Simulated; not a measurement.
# AlH− (doublet): wB97M-V, HSE06 over a scan of the distance Al1–H2, aug-cc-pVDZ

Aim: run AlH− (doublet) with these functionals over a scan of the distance Al1–H2, and hold them against the top wave-function level at the same points.

Computed with an electronic-structure code, Gaussian basis. Level: aug-cc-pVDZ, all electrons in the functionals.

To be run: wB97M-V, HSE06, at 1.357 Å; 1.551 Å; 1.706 Å; 1.917 Å; 2.049 Å; 2.339 Å; 2.751 Å; 3.141 Å; 3.747 Å; 4.578 Å; 5.761 Å.

19 further runs of the same task are left out: 11 that didn't finish, 8 set aside as unsound or not needed.

## 1. The geometry

The geometry derives from a PBE0/def2-TZVPD stationary point (not a proven minimum). One bond is set to the value named and the two fragments are kept rigid.

2 atoms, charge -1, spin multiplicity 2.

Atoms are counted from 1 here; the program's logs count them from 0.

Bond lengths: Al1–H2 1.706 Å.

No dispersion term is added; wB97M-V holds VV10 nonlocal correlation. HSE06 is the plane-wave form.

The geometry shown and the zero of energy belong to the point 1.706 Å. The yardstick, FCI, and other wave-function levels (R restricted, U unrestricted, valence and pair active spaces) come from earlier runs.

## 2. wB97M-V, 1.357 Å

in.yaml reads:

```yaml
crystal:
  periodic: [false, false, false]
  atoms:
    - {symbol: Al, position_ang: [0.000000, 0.000000, 0.000000]}
    - {symbol: H, position_ang: [0.000000, 0.000000, 1.357000]}
basis:
  gaussian: {orbitals: aug-cc-pVDZ}
total_charge: -1
magnetization: {spin_polarized: true, initial_magnetization: 1}
hamiltonian: {xc: {name: wB97M-V}}
output: {orbitals: {seedname: orbitals}}
```

On the command line:

```bash
dft run in.yaml --threads 1 --pin off --events-out ev --progress --plain --max-ram 2393MiB
```

Output (excerpt; [...] marks lines left out):

```text
Functional definition: wB97M-V
  name "wB97M-V"
  cite "Mardirossian & Head-Gordon, J. Chem. Phys. 144, 214110 (2016) doi:10.1063/1.4952647"
  cite "Becke, J. Chem. Phys. 107, 8554 (1997) doi:10.1063/1.475007"
  cite "Vydrov & Van Voorhis, J. Chem. Phys. 133, 244103 (2010) doi:10.1063/1.3521275"
  # Of w^i u^j: cxij and so on, Table III.
[...]
  gx(w, u) = 1 - cx + cx01*u + cx10*w
  gss(w, u) = css00 + css04*u^4 + css10*w + css20*w^2 + css43*w^4*u^3
  gos(w, u) = cos00 + cos10*w + (cos20 + cos21*u)*w^2 + (cos60 + cos61*u)*w^6
[...]
      + integral(e_c_pw_mod_opposite_spin*gos(b97_w_opposite, b97_u_opposite)) + vv10(b, c)
356 factors; integrals over basis functions are off by at most 8.0e-4 eV
167 factors; integrals over basis functions are off by at most 1.1e-5 eV
[...]
mean field -6610.47379165 eV, -242.9304311032 hartree, gradient 3.4e-5 eV, S^2 0.752543; 3 other end points of the search recorded, 0 dependent functions left out
reference -6610.47380879 eV, -242.9304317328 hartree; 8, 7 occupied and 28, 29 virtual orbitals, 356 factors
Total energy: -6610.47380879 eV, -242.9304317328 hartree
```

It took 3.3 s on 1 thread of Arm Neoverse V2, shared host.

From the report: ⟨S²⟩ of the determinant 0.753 (pure doublet: 0.75).

## 3. wB97M-V, 1.551 Å

in.yaml reads:

```yaml
crystal:
  periodic: [false, false, false]
  atoms:
    - {symbol: Al, position_ang: [0.000000, 0.000000, 0.000000]}
    - {symbol: H, position_ang: [0.000000, 0.000000, 1.551000]}
basis:
  gaussian: {orbitals: aug-cc-pVDZ}
total_charge: -1
magnetization: {spin_polarized: true, initial_magnetization: 1}
hamiltonian: {xc: {name: wB97M-V}}
output: {forces: true, orbitals: {seedname: orbitals}}
```

Launched as before.

Output (excerpt; [...] marks lines left out):

```text
Functional definition: wB97M-V
  name "wB97M-V"
  cite "Mardirossian & Head-Gordon, J. Chem. Phys. 144, 214110 (2016) doi:10.1063/1.4952647"
  cite "Becke, J. Chem. Phys. 107, 8554 (1997) doi:10.1063/1.475007"
  cite "Vydrov & Van Voorhis, J. Chem. Phys. 133, 244103 (2010) doi:10.1063/1.3521275"
  # Of w^i u^j: cxij and so on, Table III.
[...]
  gx(w, u) = 1 - cx + cx01*u + cx10*w
  gss(w, u) = css00 + css04*u^4 + css10*w + css20*w^2 + css43*w^4*u^3
  gos(w, u) = cos00 + cos10*w + (cos20 + cos21*u)*w^2 + (cos60 + cos61*u)*w^6
[...]
      + integral(e_c_pw_mod_opposite_spin*gos(b97_w_opposite, b97_u_opposite)) + vv10(b, c)
356 factors; integrals over basis functions are off by at most 7.1e-4 eV
167 factors; integrals over basis functions are off by at most 2.5e-5 eV
[...]
mean field -6611.14605608 eV, -242.9551363653 hartree, gradient 3.1e-5 eV, S^2 0.752301; 2 other end points of the search recorded, 0 dependent functions left out
[...]
reference -6611.14607418 eV, -242.9551370302 hartree; 8, 7 occupied and 28, 29 virtual orbitals, 356 factors
Total energy: -6611.14607418 eV, -242.9551370302 hartree
Atom 0 at     0.000000     0.000000     0.000000 Å, force    -0.000000    -0.000000    -1.645090 eV/Å
Atom 1 at     0.000000     0.000000     1.551000 Å, force     0.000000     0.000000     1.645090 eV/Å
Dipole moment:    -0.000000     0.000000     0.178781 e Å
```

Wall time 3.6 s (1 thread of Arm Neoverse V2, shared host).

From the report: ⟨S²⟩ of the determinant 0.752 (pure doublet: 0.75).

## 4. wB97M-V, 1.706 Å

in.yaml: that of step 3 with these lines changed.

```diff
@@ -4,3 +4,3 @@
     - {symbol: Al, position_ang: [0.000000, 0.000000, 0.000000]}
-    - {symbol: H, position_ang: [0.000000, 0.000000, 1.551000]}
+    - {symbol: H, position_ang: [0.000000, 0.000000, 1.706067]}
 basis:
```

Launched as before.

Output (excerpt; [...] marks lines left out):

```text
Functional definition: wB97M-V
  name "wB97M-V"
  cite "Mardirossian & Head-Gordon, J. Chem. Phys. 144, 214110 (2016) doi:10.1063/1.4952647"
  cite "Becke, J. Chem. Phys. 107, 8554 (1997) doi:10.1063/1.475007"
  cite "Vydrov & Van Voorhis, J. Chem. Phys. 133, 244103 (2010) doi:10.1063/1.3521275"
  # Of w^i u^j: cxij and so on, Table III.
[...]
  gx(w, u) = 1 - cx + cx01*u + cx10*w
  gss(w, u) = css00 + css04*u^4 + css10*w + css20*w^2 + css43*w^4*u^3
  gos(w, u) = cos00 + cos10*w + (cos20 + cos21*u)*w^2 + (cos60 + cos61*u)*w^6
[...]
      + integral(e_c_pw_mod_opposite_spin*gos(b97_w_opposite, b97_u_opposite)) + vv10(b, c)
356 factors; integrals over basis functions are off by at most 5.8e-4 eV
167 factors; integrals over basis functions are off by at most 4.0e-5 eV
[...]
mean field -6611.25995608 eV, -242.9593221130 hartree, gradient 3.8e-5 eV, S^2 0.752165; 3 other end points of the search recorded, 0 dependent functions left out
[...]
reference -6611.25997504 eV, -242.9593228099 hartree; 8, 7 occupied and 28, 29 virtual orbitals, 356 factors
Total energy: -6611.25997504 eV, -242.9593228099 hartree
Atom 0 at     0.000000     0.000000     0.000000 Å, force     0.000000    -0.000000     0.000813 eV/Å
Atom 1 at     0.000000     0.000000     1.706067 Å, force    -0.000000     0.000000    -0.000813 eV/Å
Dipole moment:    -0.000000    -0.000000     0.032050 e Å
```

Wall time 3.4 s (1 thread of Arm Neoverse V2, shared host).

From the report: ⟨S²⟩ of the determinant 0.752 (pure doublet: 0.75).

## 5. wB97M-V, 1.917 Å

in.yaml reads:

```yaml
crystal:
  periodic: [false, false, false]
  atoms:
    - {symbol: Al, position_ang: [0.000000, 0.000000, 0.000000]}
    - {symbol: H, position_ang: [0.000000, 0.000000, 1.917000]}
basis:
  gaussian: {orbitals: aug-cc-pVDZ}
total_charge: -1
magnetization: {spin_polarized: true, initial_magnetization: 1}
hamiltonian: {xc: {name: wB97M-V}}
output: {orbitals: {seedname: orbitals}}
```

Same command.

Output (excerpt; [...] marks lines left out):

```text
Functional definition: wB97M-V
  name "wB97M-V"
  cite "Mardirossian & Head-Gordon, J. Chem. Phys. 144, 214110 (2016) doi:10.1063/1.4952647"
  cite "Becke, J. Chem. Phys. 107, 8554 (1997) doi:10.1063/1.475007"
  cite "Vydrov & Van Voorhis, J. Chem. Phys. 133, 244103 (2010) doi:10.1063/1.3521275"
  # Of w^i u^j: cxij and so on, Table III.
[...]
  gx(w, u) = 1 - cx + cx01*u + cx10*w
  gss(w, u) = css00 + css04*u^4 + css10*w + css20*w^2 + css43*w^4*u^3
  gos(w, u) = cos00 + cos10*w + (cos20 + cos21*u)*w^2 + (cos60 + cos61*u)*w^6
[...]
      + integral(e_c_pw_mod_opposite_spin*gos(b97_w_opposite, b97_u_opposite)) + vv10(b, c)
356 factors; integrals over basis functions are off by at most 5.0e-4 eV
167 factors; integrals over basis functions are off by at most 5.5e-5 eV
[...]
mean field -6611.13561022 eV, -242.9547524870 hartree, gradient 2.5e-5 eV, S^2 0.752118; 1 other end points of the search recorded, 0 dependent functions left out
reference -6611.13563078 eV, -242.9547532424 hartree; 8, 7 occupied and 28, 29 virtual orbitals, 356 factors
Total energy: -6611.13563078 eV, -242.9547532424 hartree
```

Wall time 3 s (1 thread of Arm Neoverse V2, shared host).

From the report: ⟨S²⟩ of the determinant 0.752 (pure doublet: 0.75).

From 1.706 Å: +2.9 kcal/mol.

## 6. wB97M-V, 2.049 Å

in.yaml reads:

```yaml
crystal:
  periodic: [false, false, false]
  atoms:
    - {symbol: Al, position_ang: [0.000000, 0.000000, 0.000000]}
    - {symbol: H, position_ang: [0.000000, 0.000000, 2.049000]}
basis:
  gaussian: {orbitals: aug-cc-pVDZ}
total_charge: -1
magnetization: {spin_polarized: true, initial_magnetization: 1}
hamiltonian: {xc: {name: wB97M-V}}
output: {forces: true, orbitals: {seedname: orbitals}}
```

The command is unchanged.

Output (excerpt; [...] marks lines left out):

```text
Functional definition: wB97M-V
  name "wB97M-V"
  cite "Mardirossian & Head-Gordon, J. Chem. Phys. 144, 214110 (2016) doi:10.1063/1.4952647"
  cite "Becke, J. Chem. Phys. 107, 8554 (1997) doi:10.1063/1.475007"
  cite "Vydrov & Van Voorhis, J. Chem. Phys. 133, 244103 (2010) doi:10.1063/1.3521275"
  # Of w^i u^j: cxij and so on, Table III.
[...]
  gx(w, u) = 1 - cx + cx01*u + cx10*w
  gss(w, u) = css00 + css04*u^4 + css10*w + css20*w^2 + css43*w^4*u^3
  gos(w, u) = cos00 + cos10*w + (cos20 + cos21*u)*w^2 + (cos60 + cos61*u)*w^6
[...]
      + integral(e_c_pw_mod_opposite_spin*gos(b97_w_opposite, b97_u_opposite)) + vv10(b, c)
356 factors; integrals over basis functions are off by at most 5.9e-4 eV
167 factors; integrals over basis functions are off by at most 6.0e-5 eV
[...]
mean field -6610.98411907 eV, -242.9491852897 hartree, gradient 1.1e-5 eV, S^2 0.752206; 2 other end points of the search recorded, 0 dependent functions left out
[...]
reference -6610.98414048 eV, -242.9491860767 hartree; 8, 7 occupied and 28, 29 virtual orbitals, 356 factors
Total energy: -6610.98414048 eV, -242.9491860767 hartree
Atom 0 at     0.000000     0.000000     0.000000 Å, force     0.000000    -0.000000     1.251675 eV/Å
Atom 1 at     0.000000     0.000000     2.049000 Å, force     0.000000     0.000000    -1.251675 eV/Å
Dipole moment:    -0.000000    -0.000000    -0.344259 e Å
```

Run time: 3.2 s. Hardware: 1 thread of Arm Neoverse V2, shared host.

From the report: ⟨S²⟩ of the determinant 0.752 (pure doublet: 0.75).

From 1.706 Å: +6.4 kcal/mol.

## 7. wB97M-V, 2.339 Å

in.yaml: that of step 6 with these lines changed.

```diff
@@ -4,3 +4,3 @@
     - {symbol: Al, position_ang: [0.000000, 0.000000, 0.000000]}
-    - {symbol: H, position_ang: [0.000000, 0.000000, 2.049000]}
+    - {symbol: H, position_ang: [0.000000, 0.000000, 2.339000]}
 basis:
```

The command is unchanged.

Output (excerpt; [...] marks lines left out):

```text
Functional definition: wB97M-V
  name "wB97M-V"
  cite "Mardirossian & Head-Gordon, J. Chem. Phys. 144, 214110 (2016) doi:10.1063/1.4952647"
  cite "Becke, J. Chem. Phys. 107, 8554 (1997) doi:10.1063/1.475007"
  cite "Vydrov & Van Voorhis, J. Chem. Phys. 133, 244103 (2010) doi:10.1063/1.3521275"
  # Of w^i u^j: cxij and so on, Table III.
[...]
  gx(w, u) = 1 - cx + cx01*u + cx10*w
  gss(w, u) = css00 + css04*u^4 + css10*w + css20*w^2 + css43*w^4*u^3
  gos(w, u) = cos00 + cos10*w + (cos20 + cos21*u)*w^2 + (cos60 + cos61*u)*w^6
[...]
      + integral(e_c_pw_mod_opposite_spin*gos(b97_w_opposite, b97_u_opposite)) + vv10(b, c)
356 factors; integrals over basis functions are off by at most 5.8e-4 eV
167 factors; integrals over basis functions are off by at most 6.5e-5 eV
[...]
mean field -6610.60137104 eV, -242.9351195591 hartree, gradient 2.9e-5 eV, S^2 0.752814; 1 other end points of the search recorded, 0 dependent functions left out
[...]
reference -6610.60139339 eV, -242.9351203804 hartree; 8, 7 occupied and 28, 29 virtual orbitals, 356 factors
Total energy: -6610.60139339 eV, -242.9351203804 hartree
Atom 0 at     0.000000     0.000000     0.000000 Å, force    -0.000000     0.000000     1.318148 eV/Å
Atom 1 at     0.000000     0.000000     2.339000 Å, force    -0.000000    -0.000000    -1.318148 eV/Å
Dipole moment:     0.000000     0.000000    -0.702261 e Å
```

Run time: 3.4 s. Hardware: 1 thread of Arm Neoverse V2, shared host.

From the report: ⟨S²⟩ of the determinant 0.753 (pure doublet: 0.75).

From 1.706 Å: +15.2 kcal/mol.

## 8. wB97M-V, 2.751 Å

in.yaml: that of step 7 with these lines changed.

```diff
@@ -4,3 +4,3 @@
     - {symbol: Al, position_ang: [0.000000, 0.000000, 0.000000]}
-    - {symbol: H, position_ang: [0.000000, 0.000000, 2.339000]}
+    - {symbol: H, position_ang: [0.000000, 0.000000, 2.751000]}
 basis:
```

The command is unchanged.

Output (excerpt; [...] marks lines left out):

```text
Functional definition: wB97M-V
  name "wB97M-V"
  cite "Mardirossian & Head-Gordon, J. Chem. Phys. 144, 214110 (2016) doi:10.1063/1.4952647"
  cite "Becke, J. Chem. Phys. 107, 8554 (1997) doi:10.1063/1.475007"
  cite "Vydrov & Van Voorhis, J. Chem. Phys. 133, 244103 (2010) doi:10.1063/1.3521275"
  # Of w^i u^j: cxij and so on, Table III.
[...]
  gx(w, u) = 1 - cx + cx01*u + cx10*w
  gss(w, u) = css00 + css04*u^4 + css10*w + css20*w^2 + css43*w^4*u^3
  gos(w, u) = cos00 + cos10*w + (cos20 + cos21*u)*w^2 + (cos60 + cos61*u)*w^6
[...]
      + integral(e_c_pw_mod_opposite_spin*gos(b97_w_opposite, b97_u_opposite)) + vv10(b, c)
356 factors; integrals over basis functions are off by at most 7.0e-4 eV
167 factors; integrals over basis functions are off by at most 6.6e-5 eV
[...]
mean field -6610.10631658 eV, -242.9169266433 hartree, gradient 3.2e-5 eV, S^2 0.754614; 1 other end points of the search recorded, 0 dependent functions left out
[...]
reference -6610.10634049 eV, -242.9169275218 hartree; 8, 7 occupied and 28, 29 virtual orbitals, 356 factors
Total energy: -6610.10634049 eV, -242.9169275218 hartree
Atom 0 at     0.000000     0.000000     0.000000 Å, force    -0.000000     0.000000     1.060639 eV/Å
Atom 1 at     0.000000     0.000000     2.751000 Å, force    -0.000000    -0.000000    -1.060639 eV/Å
Dipole moment:    -0.000000     0.000000    -1.240241 e Å
```

It took 3.1 s on 1 thread of Arm Neoverse V2, shared host.

From the report: ⟨S²⟩ of the determinant 0.755 (pure doublet: 0.75).

From 1.706 Å: +26.6 kcal/mol.

## 9. wB97M-V, 3.141 Å

in.yaml reads:

```yaml
crystal:
  periodic: [false, false, false]
  atoms:
    - {symbol: Al, position_ang: [0.000000, 0.000000, 0.000000]}
    - {symbol: H, position_ang: [0.000000, 0.000000, 3.141000]}
basis:
  gaussian: {orbitals: aug-cc-pVDZ}
total_charge: -1
magnetization: {spin_polarized: true, initial_magnetization: 1}
hamiltonian: {xc: {name: wB97M-V}}
output: {orbitals: {seedname: orbitals}}
```

Same command.

Output (excerpt; [...] marks lines left out):

```text
Functional definition: wB97M-V
  name "wB97M-V"
  cite "Mardirossian & Head-Gordon, J. Chem. Phys. 144, 214110 (2016) doi:10.1063/1.4952647"
  cite "Becke, J. Chem. Phys. 107, 8554 (1997) doi:10.1063/1.475007"
  cite "Vydrov & Van Voorhis, J. Chem. Phys. 133, 244103 (2010) doi:10.1063/1.3521275"
  # Of w^i u^j: cxij and so on, Table III.
[...]
  gx(w, u) = 1 - cx + cx01*u + cx10*w
  gss(w, u) = css00 + css04*u^4 + css10*w + css20*w^2 + css43*w^4*u^3
  gos(w, u) = cos00 + cos10*w + (cos20 + cos21*u)*w^2 + (cos60 + cos61*u)*w^6
[...]
      + integral(e_c_pw_mod_opposite_spin*gos(b97_w_opposite, b97_u_opposite)) + vv10(b, c)
356 factors; integrals over basis functions are off by at most 6.3e-4 eV
167 factors; integrals over basis functions are off by at most 6.7e-5 eV
[...]
mean field -6609.74748933 eV, -242.9037399851 hartree, gradient 2.1e-5 eV, S^2 0.756741; 3 other end points of the search recorded, 0 dependent functions left out
reference -6609.74751507 eV, -242.9037409309 hartree; 8, 7 occupied and 28, 29 virtual orbitals, 356 factors
Total energy: -6609.74751507 eV, -242.9037409309 hartree
```

Wall time 3.4 s (1 thread of Arm Neoverse V2, shared host).

From the report: ⟨S²⟩ of the determinant 0.757 (pure doublet: 0.75).

From 1.706 Å: +34.9 kcal/mol.

## 10. wB97M-V, 3.747 Å

in.yaml: that of step 9 with these lines changed.

```diff
@@ -4,3 +4,3 @@
     - {symbol: Al, position_ang: [0.000000, 0.000000, 0.000000]}
-    - {symbol: H, position_ang: [0.000000, 0.000000, 3.141000]}
+    - {symbol: H, position_ang: [0.000000, 0.000000, 3.747000]}
 basis:
```

The command is unchanged.

Output (excerpt; [...] marks lines left out):

```text
Functional definition: wB97M-V
  name "wB97M-V"
  cite "Mardirossian & Head-Gordon, J. Chem. Phys. 144, 214110 (2016) doi:10.1063/1.4952647"
  cite "Becke, J. Chem. Phys. 107, 8554 (1997) doi:10.1063/1.475007"
  cite "Vydrov & Van Voorhis, J. Chem. Phys. 133, 244103 (2010) doi:10.1063/1.3521275"
  # Of w^i u^j: cxij and so on, Table III.
[...]
  gx(w, u) = 1 - cx + cx01*u + cx10*w
  gss(w, u) = css00 + css04*u^4 + css10*w + css20*w^2 + css43*w^4*u^3
  gos(w, u) = cos00 + cos10*w + (cos20 + cos21*u)*w^2 + (cos60 + cos61*u)*w^6
[...]
      + integral(e_c_pw_mod_opposite_spin*gos(b97_w_opposite, b97_u_opposite)) + vv10(b, c)
356 factors; integrals over basis functions are off by at most 4.7e-4 eV
167 factors; integrals over basis functions are off by at most 7.2e-5 eV
[...]
mean field -6609.37348538 eV, -242.8899955935 hartree, gradient 5.3e-6 eV, S^2 0.757970; 5 other end points of the search recorded, 0 dependent functions left out
reference -6609.37351487 eV, -242.8899966774 hartree; 8, 7 occupied and 28, 29 virtual orbitals, 356 factors
Total energy: -6609.37351487 eV, -242.8899966774 hartree
```

Run time: 4 s. Hardware: 1 thread of Arm Neoverse V2, shared host.

From the report: ⟨S²⟩ of the determinant 0.758 (pure doublet: 0.75).

From 1.706 Å: +43.5 kcal/mol.

## 11. wB97M-V, 4.578 Å

in.yaml reads:

```yaml
crystal:
  periodic: [false, false, false]
  atoms:
    - {symbol: Al, position_ang: [0.000000, 0.000000, 0.000000]}
    - {symbol: H, position_ang: [0.000000, 0.000000, 4.578000]}
basis:
  gaussian: {orbitals: aug-cc-pVDZ}
total_charge: -1
magnetization: {spin_polarized: true, initial_magnetization: 1}
hamiltonian: {xc: {name: wB97M-V}}
output: {forces: true, orbitals: {seedname: orbitals}}
```

The command is unchanged.

Output (excerpt; [...] marks lines left out):

```text
Functional definition: wB97M-V
  name "wB97M-V"
  cite "Mardirossian & Head-Gordon, J. Chem. Phys. 144, 214110 (2016) doi:10.1063/1.4952647"
  cite "Becke, J. Chem. Phys. 107, 8554 (1997) doi:10.1063/1.475007"
  cite "Vydrov & Van Voorhis, J. Chem. Phys. 133, 244103 (2010) doi:10.1063/1.3521275"
  # Of w^i u^j: cxij and so on, Table III.
[...]
  gx(w, u) = 1 - cx + cx01*u + cx10*w
  gss(w, u) = css00 + css04*u^4 + css10*w + css20*w^2 + css43*w^4*u^3
  gos(w, u) = cos00 + cos10*w + (cos20 + cos21*u)*w^2 + (cos60 + cos61*u)*w^6
[...]
      + integral(e_c_pw_mod_opposite_spin*gos(b97_w_opposite, b97_u_opposite)) + vv10(b, c)
356 factors; integrals over basis functions are off by at most 6.7e-4 eV
167 factors; integrals over basis functions are off by at most 7.5e-5 eV
[...]
mean field -6609.09031867 eV, -242.8795894090 hartree, gradient 9.4e-6 eV, S^2 0.754203; 4 other end points of the search recorded, 0 dependent functions left out
[...]
reference -6609.09035396 eV, -242.8795907058 hartree; 8, 7 occupied and 28, 29 virtual orbitals, 356 factors
Total energy: -6609.09035396 eV, -242.8795907058 hartree
Atom 0 at     0.000000     0.000000     0.000000 Å, force    -0.000000    -0.000000     0.234334 eV/Å
Atom 1 at     0.000000     0.000000     4.578000 Å, force     0.000000    -0.000000    -0.234334 eV/Å
Dipole moment:    -0.000000    -0.000000    -3.580286 e Å
```

Wall time 4.8 s (1 thread of Arm Neoverse V2, shared host).

From the report: ⟨S²⟩ of the determinant 0.754 (pure doublet: 0.75).

From 1.706 Å: +50.0 kcal/mol.

## 12. wB97M-V, 5.761 Å

in.yaml: that of step 11 with these lines changed.

```diff
@@ -4,3 +4,3 @@
     - {symbol: Al, position_ang: [0.000000, 0.000000, 0.000000]}
-    - {symbol: H, position_ang: [0.000000, 0.000000, 4.578000]}
+    - {symbol: H, position_ang: [0.000000, 0.000000, 5.761000]}
 basis:
```

The command is unchanged.

Output (excerpt; [...] marks lines left out):

```text
Functional definition: wB97M-V
  name "wB97M-V"
  cite "Mardirossian & Head-Gordon, J. Chem. Phys. 144, 214110 (2016) doi:10.1063/1.4952647"
  cite "Becke, J. Chem. Phys. 107, 8554 (1997) doi:10.1063/1.475007"
  cite "Vydrov & Van Voorhis, J. Chem. Phys. 133, 244103 (2010) doi:10.1063/1.3521275"
  # Of w^i u^j: cxij and so on, Table III.
[...]
  gx(w, u) = 1 - cx + cx01*u + cx10*w
  gss(w, u) = css00 + css04*u^4 + css10*w + css20*w^2 + css43*w^4*u^3
  gos(w, u) = cos00 + cos10*w + (cos20 + cos21*u)*w^2 + (cos60 + cos61*u)*w^6
[...]
      + integral(e_c_pw_mod_opposite_spin*gos(b97_w_opposite, b97_u_opposite)) + vv10(b, c)
356 factors; integrals over basis functions are off by at most 4.4e-4 eV
167 factors; integrals over basis functions are off by at most 7.8e-5 eV
[...]
mean field -6608.91534316 eV, -242.8731591775 hartree, gradient 9.5e-6 eV, S^2 0.751632; 4 other end points of the search recorded, 0 dependent functions left out
[...]
reference -6608.91538584 eV, -242.8731607459 hartree; 8, 7 occupied and 28, 29 virtual orbitals, 356 factors
Total energy: -6608.91538584 eV, -242.8731607459 hartree
Atom 0 at     0.000000     0.000000     0.000000 Å, force     0.000000    -0.000000     0.087257 eV/Å
Atom 1 at     0.000000     0.000000     5.761000 Å, force     0.000000    -0.000000    -0.087257 eV/Å
Dipole moment:    -0.000000     0.000000    -4.946915 e Å
```

Run time: 4.5 s. Hardware: 1 thread of Arm Neoverse V2, shared host.

From the report: ⟨S²⟩ of the determinant 0.752 (pure doublet: 0.75).

From 1.706 Å: +54.1 kcal/mol.

(Part 1 of 2 ends here.)
